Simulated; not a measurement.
Chalcopyrite AgGaSe₂ was calculated with PBEsol-D3(BJ) (plane waves, PAW).

Run with plane-wave cutoff 520 eV, 8×8×8 k mesh, Fermi–Dirac smearing 0.01 eV, no spin polarisation, scalar-relativistic PAW data made under PBE.

Shape and atoms are relaxed at each volume.

The direct gap at Γ against volume; x = 100 ln(V/23.509 Å³). One gap is withheld.

```csv
V (Å³/atom),x,gap (eV)
22.568,-4.09,0.439
23.038,-2.02,0.376
23.509,0.00,0.318
23.979,1.98,0.263
24.449,3.92,?
```

Problem. Fit a straight line to the rows shown, give the volume deformation potential and predict the withheld gap.

Solution. Means of the 4 rows: x̄ = -1.032, ȳ = 0.3490 eV. Σ(x − x̄)(y − ȳ) = -0.5929 and Σ(x − x̄)² = 20.465, so the slope is -0.0290 eV per unit of x, and dE_g/d ln V = -2.9 eV. At x = 3.92: 0.3490 + (-0.0290) × (3.92 − (-1.032)) = 0.205 eV. The run gives 0.212 eV, 0.007 eV above the line, as the curve bends the same way over all rows.

Measured, for comparison: band gap 1.83 eV (temperature not stated, not corrected to a static lattice, direct or pseudo-direct at Γ; as tabulated in Ghosh et al. (2024), arXiv:2401.16805).

Spin–orbit coupling is not included.

Note: the bulk modulus comes from volumes at which shape and atoms were relaxed.
